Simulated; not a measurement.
Chalcopyrite CdSnP2: properties by level of theory

Reference values: band gap 1.17 eV (measured, temperature not stated, not corrected to a static lattice, direct or pseudo-direct at Γ; as tabulated in Ghosh et al. (2024), arXiv:2401.16805).

```tsv
level (code)	equilibrium lattice constant a (Å)	lattice parameter c (Å)	band gap (eV)
PBEsol	5.887	11.565	0.35
PBE-D3(BJ)	5.905	11.570	0.42
PBE-D4	5.904	11.570	0.42
rVV10	6.000	11.768	0.05
r²SCAN	5.933	11.600	0.78
HSE06	5.934	11.587	1.16
```

Computed values are for a static lattice. Levels without +SOC have no spin–orbit coupling; where heavier elements are present it shifts gaps, mostly down, and can invert bands.  PBEsol, PBE-D3(BJ), PBE-D4, rVV10, r²SCAN, HSE06: the relaxation could not lower the start's symmetry, so the cell can be a saddle point above a distorted one. Each level is taken at its own relaxed cell. Cutoffs and k meshes differ between the levels. The program's density-functional and Hartree–Fock values are scalar-relativistic unless marked +SOC, with PAW data made under PBE.

Caveats: the relaxation could not lower the start's symmetry, so the cell can be a saddle point above a distorted one (PBEsol, PBE-D3(BJ), PBE-D4, rVV10, r²SCAN, HSE06). The program's density-functional and Hartree–Fock values are scalar-relativistic unless marked +SOC, with PAW data made under PBE.

Computed values are for the static lattice.

The program is an electronic-structure code.
